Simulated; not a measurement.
Consider the following.

Sb₂Pt:
Space group Pa-3 (No. 205); a = 6.553 Å, b = 6.553 Å, c = 6.553 Å, α = 90.00°, β = 90.00°, γ = 90.00°

```csv
atom,site,symmetry,x,y,z
Sb,8c,.3.,0.3749,0.3749,0.3749
Pt,4a,.-3.,0.0000,0.0000,0.0000
```

This is the PBE-relaxed structure.

Task: All from PBE in a plane-wave PAW code, unless another level is named. Give the electronic character.

Result: metallic (no gap).

Task: Next, the density of states at the Fermi level?

Result: 0.05 states/eV per atom (mean over ±0.08 eV).

Task: Next, the formation energy from the elements (no fitted shifts)?

Result: -0.47 eV/atom.

Task: Next, the gap with spin–orbit coupling?

Result: none (metallic).

Symmetry was held in the PBE relaxation. No spin polarisation was allowed. The measured gap is 0.11 eV (0 K or low temperature; as given in Y. Saeed, N. Singh, D. Parker et al., Journal of Applied Physics (2013), arXiv:1402.4256), which this level misses. The references are the lowest solids computed at this level, not always the standard phases. Spin–orbit coupling is left out wherever it is not named.

Potentials: the later of the program's two PAW sets.
